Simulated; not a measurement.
**Sb2Pt: computed property card**

Sb$_{2}$Pt:
```xyz
12
Lattice="6.4206 0.0000 0.0000 0.0000 6.4206 0.0000 0.0000 0.0000 6.4206" Properties=species:S:1:pos:R:3 pbc="T T T"
Pt     0.0000     0.0000     0.0000
Pt     3.2103     0.0000     3.2103
Pt     3.2103     3.2103     0.0000
Pt     0.0000     3.2103     3.2103
Sb     2.4058     2.4058     2.4058
Sb     0.8046     4.0149     5.6161
Sb     5.6161     0.8046     4.0149
Sb     4.0149     5.6161     0.8046
Sb     4.0149     4.0149     4.0149
Sb     5.6161     2.4058     0.8046
Sb     0.8046     5.6161     2.4058
Sb     2.4058     0.8046     5.6161
```

Space group Pa-3 (No. 205); conventional cell a = 6.4206 Å, b = 6.4206 Å, c = 6.4206 Å, α = 90.00°, β = 90.00°, γ = 90.00°.

Method: plane-wave PAW LDA. Structure relaxed to zero pressure with the same functional. Other levels are named where they apply.

**Cell and energy**

| Item | Value |
|---|---|
| Volume per atom | 22.06 Å³ |
| Density | 11.01 g/cm³ |
| Formation energy from the elements (no fitted shifts) | -0.51 eV/atom |

**Electronic structure**

| Quantity | Result |
|---|---|
| Electronic character | no gap, with almost no states at the Fermi level (zero-gap or semimetallic) |
| Density of states at the Fermi level | 0.03 states/eV per atom (mean over ±0.08 eV) |

**Mechanics**

| Quantity | Result |
|---|---|
| Bulk modulus (Birch–Murnaghan fit) | 127 GPa |
| Pressure derivative B′ | 5.2 |
| Elastic constants (relaxed ions, GPa) | C11 = 247, C12 = 67.6, C44 = 51.4 |
| Mechanical stability | stable (all eigenvalues of C positive) |
| Hill bulk and shear moduli | 127 and 64.4 GPa |
| Young's modulus | 165 GPa |
| Poisson's ratio | 0.28 |
| Debye temperature from the elastic constants | 286 K |

**Phonons**

| Item | Value |
|---|---|
| Highest zone-centre frequency | 5.93 THz |
| Zone-centre stability | no imaginary mode at Γ |

Measured values beside these (the calculation is for a static lattice, so differences also hold thermal and zero-point effects unless the basis says static lattice):

| quantity | measured | LDA | basis and source |
|---|---|---|---|
| gap (eV) | 0.11 | 0.00 (no spin–orbit coupling) | 0 K or low temperature; as given in Y. Saeed, N. Singh, D. Parker et al., Journal of Applied Physics (2013), arXiv:1402.4256 |
| a (Å) | 6.440 | 6.421 | temperature not stated; as given in Y. Saeed, N. Singh, D. Parker et al., Journal of Applied Physics (2013), arXiv:1402.4256 |

Symmetry was held in the LDA relaxation. No spin polarisation was allowed. As this level gives no gap, shear constants depend on the k-mesh and smearing (Fermi–Dirac, 0.1 eV here). As this level gives no gap, phonon frequencies hold no LO–TO term and depend on the k-mesh and smearing (Fermi–Dirac, 0.1 eV here). The references are the lowest solids computed at this level, not always the standard phases. Scalar-relativistic: spin–orbit coupling is off unless named, which matters more the heavier the elements.

Potentials: the later of the program's two PAW sets.
